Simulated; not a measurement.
According to plane-wave PAW PBE, CuAu in the L1₀ or tetragonal B2 structure (P4/mmm) relaxes to a = 2.877 Å, c = 3.624 Å. Cu has 12 nearest neighbours from 2.72 Å (cuboctahedral); Au has 12 nearest neighbours from 2.72 Å (cuboctahedral). Its formation energy from the elements is -0.055 eV/atom, with no fitted shifts.

Electronic character: metallic (no gap).

The bulk modulus is 1410 kbar.

Measured, for comparison: a (Å) 2.800 [temperature not stated; as given in Niraj K. Nepal, Santosh Adhikari, Jefferson E. Bates et al., Physical review. B. (2019), arXiv:1905.09348] against 2.877; c (Å) 3.670 [temperature not stated; as given in arXiv:1607.02532] against 3.624; ΔH_f (eV/atom) -0.09 [room temperature; 320 K; as given in Niraj K. Nepal, Santosh Adhikari, Jefferson E. Bates et al., Physical review. B. (2019), arXiv:1905.09348] against -0.05. The calculation is for a static lattice.

The cell was relaxed with PBE under the symmetry of its start. No spin polarisation was allowed. Axis ratios of metals converge slowly with the k-mesh, so a and c are less sure than the volume. The references are the lowest solids computed at this level, not always the standard phases. Scalar-relativistic: spin–orbit coupling is off unless named, which matters more the heavier the elements.

Potentials: the later of the program's two PAW sets.
